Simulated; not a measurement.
Chalcopyrite CuGaS₂, treated with PBE-D3(BJ) (plane waves, PAW).

Run with plane-wave cutoff 520 eV, 10×10×10 k mesh, Fermi–Dirac smearing 0.01 eV, no spin polarisation, scalar-relativistic PAW data made under PBE.

Response to compression and expansion (c/a stays at 1.982):

Shape and atoms are relaxed at each volume.

```csv
V (Å³/atom),P (GPa),direct gap at Γ (eV)
17.726,3.80,1.051
18.095,1.79,0.942
18.464,-0.01,0.837
18.834,-1.60,0.738
19.203,-3.02,0.643
```

A straight line through the gaps at Γ against ln V gives a volume deformation potential dE_g(Γ)/d ln V of -5.1 eV: the gap at Γ widens under compression.

Measured, for comparison: band gap 2.5 eV (temperature not stated, no zero-point or thermal correction, direct or pseudo-direct at Γ; as tabulated in Ghosh et al. (2024), arXiv:2401.16805).

Note: the bulk modulus comes from volumes at which shape and atoms were relaxed.

Spin–orbit coupling is not included.

The program is an electronic-structure code.
